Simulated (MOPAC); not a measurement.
# C6H10 (1,5-hexadiene): MNDO

Aim: the adiabatic ionisation energy of C6H10 (1,5-hexadiene) at MNDO, from 2 runs. 

The calculation is run with MOPAC 23.2.5.

2 further runs of the same task are left out: 2 set aside as unsound or not needed.

**The experiment to reproduce.**

CRC Handbook of Chemistry and Physics quotes, for the gas at 298.15 K: heat of formation 20.1 kcal/mol.

How close the calculation comes is told below.

## (1) The structure to begin with

The species is C6H10 (16 atoms), meant as a singlet with charge 0. SMILES: `C=CCCC=C`. All atoms were displaced at random from a relaxed shape. The run starts from this shape.

Bond lengths: C1–C2 1.321 Å, C2–C3 1.494 Å, C3–C4 1.573 Å, C4–C5 1.498 Å, C5–C6 1.306 Å, C1–H7 1.055 Å, C1–H8 1.106 Å, C2–H9 1.075 Å, C3–H10 1.098 Å, C3–H11 1.050 Å, C4–H12 1.079 Å, C4–H13 1.111 Å, C5–H14 1.054 Å, C6–H15 1.103 Å, C6–H16 1.064 Å. Some angles: C1–C2–C3 122.4°, C2–C3–C4 111.5°, C3–C4–C5 110.1°, C4–C5–C6 123.4°, C1–C2–H9 120.6°, C3–C2–H9 117.0°, C2–C1–H7 123.4°, C2–C1–H8 120.7°, C2–C3–H10 108.3°, C2–C3–H11 112.5°.

## (2) A structure relaxation at MNDO

The input, job.mop:

```
MNDO CYCLES=300 DISP BONDS GNORM=0.02 GRADIENTS THREADS=1 AUX(PRECISION=6)
optimise of C6H10

C 0.322747 1 -0.402810 1 2.421029 1
C 0.920562 1 0.215291 1 1.418015 1
C 1.122830 1 -0.430012 1 0.085721 1
C 0.444713 1 0.400890 1 -1.065278 1
C -1.042706 1 0.409434 1 -0.887060 1
C -1.877413 1 -0.040788 1 -1.785423 1
H -0.047102 1 -1.389129 1 2.357092 1
H 0.186401 1 0.102913 1 3.395321 1
H 1.267746 1 1.227109 1 1.528328 1
H 2.199146 1 -0.443923 1 -0.129959 1
H 0.759208 1 -1.414971 1 0.055927 1
H 0.732790 1 -0.022408 1 -2.014651 1
H 0.817902 1 1.443938 1 -0.981495 1
H -1.398399 1 0.782672 1 0.032337 1
H -1.529586 1 -0.418163 1 -2.761310 1
H -2.932147 1 -0.035378 1 -1.648601 1
```

Started as:

```sh
$ mopac job.mop
```

job.out:

```text
MOPAC v23.2.5
MNDO CALCULATION RESULTS
[...]
 *  GNORM      - EXIT WHEN GRADIENT NORM DROPS BELOW 0.020
[...]
           Empirical Formula: C6 H10  =    16 atoms
      MOLECULAR POINT GROUP   :   C1
[...]
 CYCLE:     1 TIME:   0.004 TIME LEFT:  2.00D  GRAD.:   157.020 HEAT:  29.20887
[...]
 CYCLE:   222 TIME:   0.004 TIME LEFT:  2.00D  GRAD.:     0.025 HEAT:  19.81134
[...]
     SCF FIELD WAS ACHIEVED
[...]
                              SUM =         19.81134 KCAL/MOL = FINAL HEAT OF FORMATION
          TOTAL ENERGY            =       -908.26381 EV
          ELECTRONIC ENERGY       =      -3710.74824 EV
          CORE-CORE REPULSION     =       2802.48443 EV
          COSMO AREA              =        144.92 SQUARE ANGSTROMS
          COSMO VOLUME            =        136.25 CUBIC ANGSTROMS
          GRADIENT NORM           =          0.02547          =       0.00637 PER ATOM
          IONIZATION POTENTIAL    =          9.798224 EV
          HOMO LUMO ENERGIES (EV) =         -9.798  1.067
          NO. OF FILLED LEVELS    =         17
          MOLECULAR WEIGHT        =         82.1450         POINT GROUP:  C1
[...]
                             CARTESIAN COORDINATES
   1    C        0.294205345    -0.464966306     2.452042883
   2    C        0.949350288     0.142597026     1.452706982
   3    C        1.118468859    -0.368313479     0.048654512
   4    C        0.461389180     0.497226663    -1.048512631
   5    C       -1.040634223     0.555251311    -0.998444519
   6    C       -1.894247175    -0.182913627    -1.721976491
   7    H       -0.224794595    -1.417448429     2.358025345
   8    H        0.233768757    -0.037283975     3.452370189
   9    H        1.444667721     1.101321128     1.644554442
  10    H        2.213338703    -0.421139072    -0.165410993
  11    H        0.745795281    -1.414402097    -0.041059872
  12    H        0.798969356     0.106046076    -2.037089976
  13    H        0.858440257     1.537742685    -0.990382460
[...]
              NET ATOMIC CHARGES AND DIPOLE CONTRIBUTIONS
  ATOM NO.   TYPE          CHARGE      No. of ELECS.   s-Pop       p-Pop
    1          C          -0.053782        4.0538     1.22946     2.82432
    2          C          -0.116610        4.1166     1.22270     2.89391
    3          C           0.033954        3.9660     1.20697     2.75908
    4          C           0.033705        3.9663     1.20694     2.75935
    5          C          -0.115546        4.1155     1.22282     2.89273
    6          C          -0.055573        4.0556     1.22948     2.82610
    7          H           0.041010        0.9590     0.95899
    8          H           0.037838        0.9622     0.96216
    9          H           0.048798        0.9512     0.95120
   10          H           0.004116        0.9959     0.99588
   11          H           0.005092        0.9949     0.99491
   12          H           0.002503        0.9975     0.99750
[...]
 DIPOLE           X         Y         Z       TOTAL
 POINT-CHG.    -0.036    -0.108    -0.019     0.115
 HYBRID        -0.018     0.065     0.051     0.084
 SUM           -0.054    -0.043     0.032     0.076
[...]
 * JOB ENDED NORMALLY *
[...]
```

Wall time 1 s (1 thread of Arm Neoverse N1, shared host).

Steps, from the record of the run:

```
step  energy from the first frame kept (eV)  largest force (eV/Å)
   0                                 0.0000                3.1483
   9                                -0.3567                0.5741
  18                                -0.3911                0.1870
  27                                -0.3988                0.0249
  36                                -0.4007                0.0532
  45                                -0.4046                0.0207
  54                                -0.4056                0.0184
  63                                -0.4056                0.0421
  72                                -0.4057                0.0288
  81                                -0.4055                0.0911
  90                                -0.4059                0.0444
  99                                -0.4061                0.0154
 108                                -0.4061                0.0069
 117                                -0.4063                0.0210
 126                                -0.4068                0.0120
 135                                -0.4069                0.0046
 144                                -0.4069                0.0036
 153                                -0.4069                0.0048
 162                                -0.4069                0.0364
 171                                -0.4071                0.0043
 180                                -0.4074                0.0235
 189                                -0.4073                0.0556
 198                                -0.4073                0.0813
 207                                -0.4073                0.1050
 216                                -0.4075                0.0006
 221                                -0.4075                0.0005
```

After the run. Bond lengths: C1–C2 1.341 Å, C2–C3 1.504 Å, C3–C4 1.544 Å, C4–C5 1.504 Å, C5–C6 1.341 Å, C1–H7 1.089 Å, C1–H8 1.090 Å, C2–H9 1.096 Å, C3–H10 1.117 Å, C3–H11 1.114 Å, C4–H12 1.115 Å, C4–H13 1.115 Å, C5–H14 1.096 Å, C6–H15 1.089 Å, C6–H16 1.090 Å. Some angles: C1–C2–C3 126.7°, C2–C3–C4 115.2°, C3–C4–C5 115.0°, C4–C5–C6 126.6°, C1–C2–H9 119.1°, C3–C2–H9 114.2°, C2–C1–H7 124.4°, C2–C1–H8 122.2°, C2–C3–H10 107.8°, C2–C3–H11 110.9°.

## (3) The doublet cation: a geometry optimisation at MNDO

The input, run.mop:

```
GNORM=0.05 CYCLES=300 DISP CHARGE=1 MNDO AUX(PRECISION=6) THREADS=1


C      0.294205 1    -0.464966 1     2.452043 1
C      0.949350 1     0.142597 1     1.452707 1
C      1.118469 1    -0.368313 1     0.048655 1
C      0.461389 1     0.497227 1    -1.048513 1
C     -1.040634 1     0.555251 1    -0.998445 1
C     -1.894247 1    -0.182914 1    -1.721976 1
H     -0.224795 1    -1.417448 1     2.358025 1
H      0.233769 1    -0.037284 1     3.452370 1
H      1.444668 1     1.101321 1     1.644554 1
H      2.213339 1    -0.421139 1    -0.165411 1
H      0.745795 1    -1.414402 1    -0.041060 1
H      0.798969 1     0.106046 1    -2.037090 1
H      0.858440 1     1.537743 1    -0.990382 1
H     -1.438674 1     1.298556 1    -0.298622 1
H     -1.593110 1    -0.942328 1    -2.441792 1
H     -2.974844 1    -0.071185 1    -1.638855 1
```

Started as:

```sh
$ mopac run.mop
```

run.out:

```text
MOPAC v23.2.5
MNDO CALCULATION RESULTS
[...]
 *  GNORM      - EXIT WHEN GRADIENT NORM DROPS BELOW 0.050
[...]
           Empirical Formula: C6 H10  =    16 atoms
      MOLECULAR POINT GROUP   :   C1
[...]
 CYCLE:     1 TIME:   0.020 TIME LEFT:  2.00D  GRAD.:   185.287 HEAT:  237.9988
[...]
 CYCLE:    97 TIME:   0.004 TIME LEFT:  2.00D  GRAD.:     0.038 HEAT:  231.9228
[...]
     SCF FIELD WAS ACHIEVED
[...]
                              SUM =        231.92282 KCAL/MOL = FINAL HEAT OF FORMATION
          TOTAL ENERGY            =       -899.06579 EV
          ELECTRONIC ENERGY       =      -3691.73233 EV
          CORE-CORE REPULSION     =       2792.66655 EV
          COSMO AREA              =        145.77 SQUARE ANGSTROMS
          COSMO VOLUME            =        137.63 CUBIC ANGSTROMS
          GRADIENT NORM           =          0.03794          =       0.00949 PER ATOM
          IONIZATION POTENTIAL    =         13.795871 EV
          ALPHA SOMO LUMO (EV)    =        -13.837 -6.983
          BETA  SOMO LUMO (EV)    =        -13.796 -8.430
          NO. OF ALPHA ELECTRONS  =         17
          NO. OF BETA  ELECTRONS  =         16
          MOLECULAR WEIGHT        =         82.1450         POINT GROUP:  C1
[...]
                             CARTESIAN COORDINATES
   1    C        0.229693213    -0.450461530     2.460087064
   2    C        1.005980330     0.150145676     1.422009829
   3    C        1.151724797    -0.368357345     0.043093000
   4    C        0.447586836     0.509732651    -1.050622263
   5    C       -1.046627112     0.521178484    -0.964387610
   6    C       -1.895352956    -0.197668712    -1.722479650
   7    H       -0.489421627    -1.249093510     2.274703211
   8    H        0.331197540    -0.124041724     3.496457180
   9    H        1.552400710     1.071547812     1.670027245
  10    H        2.243189956    -0.372657142    -0.206070215
  11    H        0.793179866    -1.417759483    -0.046797096
  12    H        0.795679052     0.111909677    -2.030854708
  13    H        0.837148101     1.550246116    -0.976829938
[...]
              NET ATOMIC CHARGES AND DIPOLE CONTRIBUTIONS
  ATOM NO.   TYPE          CHARGE      No. of ELECS.   s-Pop       p-Pop
    1          C           0.189165        3.8108     1.28907     2.52177
    2          C           0.207651        3.7923     1.28158     2.51077
    3          C          -0.076283        4.0763     1.22477     2.85152
    4          C           0.066760        3.9332     1.21181     2.72143
    5          C          -0.207603        4.2076     1.22156     2.98604
    6          C           0.045335        3.9547     1.23770     2.71697
    7          H           0.116005        0.8840     0.88399
    8          H           0.115629        0.8844     0.88437
    9          H           0.118140        0.8819     0.88186
   10          H           0.091298        0.9087     0.90870
   11          H           0.062565        0.9374     0.93743
   12          H           0.054001        0.9460     0.94600
[...]
 DIPOLE           X         Y         Z       TOTAL
 POINT-CHG.     2.180    -1.062     5.822     6.306
 HYBRID         0.130     0.072     0.279     0.316
 SUM            2.310    -0.991     6.100     6.598
[...]
                    (S**2)  =    0.771977
[...]
 * JOB ENDED NORMALLY *
[...]
```

Wall time 0.63 s (1 thread of Arm Neoverse N1, shared host).

The path in brief:

```
step  energy from the first frame kept (eV)  largest force (eV/Å)
   0                                 0.0000                5.8661
   4                                -0.2550                0.6039
   8                                -0.2596                0.0999
  12                                -0.2603                0.0457
  16                                -0.2605                0.0158
  20                                -0.2607                0.0216
  24                                -0.2609                0.0132
  28                                -0.2612                0.0197
  32                                -0.2616                0.0275
  36                                -0.2619                0.0314
  40                                -0.2619                0.0440
  44                                -0.2621                0.0217
  48                                -0.2621                0.0241
  52                                -0.2623                0.0157
  56                                -0.2630                0.0482
  60                                -0.2633                0.0054
  64                                -0.2633                0.0071
  68                                -0.2634                0.0038
  72                                -0.2634                0.0048
  76                                -0.2634                0.0023
  80                                -0.2634                0.0027
  84                                -0.2633                0.0319
  88                                -0.2633                0.0879
  92                                -0.2635                0.0270
  96                                -0.2635                0.0008
```

After the run. Bond lengths: C1–C2 1.429 Å, C2–C3 1.480 Å, C3–C4 1.569 Å, C4–C5 1.497 Å, C5–C6 1.346 Å, C1–H7 1.091 Å, C1–H8 1.091 Å, C2–H9 1.100 Å, C3–H10 1.120 Å, C3–H11 1.113 Å, C4–H12 1.114 Å, C4–H13 1.113 Å, C5–H14 1.096 Å, C6–H15 1.090 Å, C6–H16 1.090 Å. Some angles: C1–C2–C3 125.7°, C2–C3–C4 114.1°, C3–C4–C5 114.3°, C4–C5–C6 126.4°, C1–C2–H9 117.3°, C3–C2–H9 117.0°, C2–C1–H7 122.9°, C2–C1–H8 120.9°, C2–C3–H10 107.7°, C2–C3–H11 112.0°.

## (4) Results

At MNDO:

| quantity | value |
| --- | --- |
| run 1, MNDO: total energy at the end | -33.37808 Eh |
| run 1, MNDO: dipole moment | 0.08 D |
| run 1, MNDO: HOMO energy | -9.80 eV |
| run 1, MNDO: LUMO energy | 1.07 eV |
| run 1, MNDO: HOMO–LUMO gap | 10.87 eV |
| run 1, MNDO: heat of formation | 19.8 kcal/mol |
| doublet cation: total energy at the end | -33.04006 Eh |
| doublet cation: HOMO energy (over α and β) | -13.80 eV |
| doublet cation: LUMO energy (over α and β) | -8.43 eV |
| doublet cation: heat of formation | 231.9 kcal/mol |
| doublet cation: ⟨S²⟩ | 0.772 |
| adiabatic ionisation energy (to the doublet cation, no zero-point term) | 9.198 eV |

**Reading.** The adiabatic ionisation energy (to the doublet cation, no zero-point term) is 9.20 eV (212 kcal/mol). The optimisation (run 1, MNDO) took 221 steps and changed the energy by -0.408 eV. The measured heat of formation at 298 K is 20.1 kcal/mol (CRC Handbook of Chemistry and Physics); the method is off by -0.3 kcal/mol. The optimisation (doublet cation) took 96 steps and changed the energy by -0.263 eV.
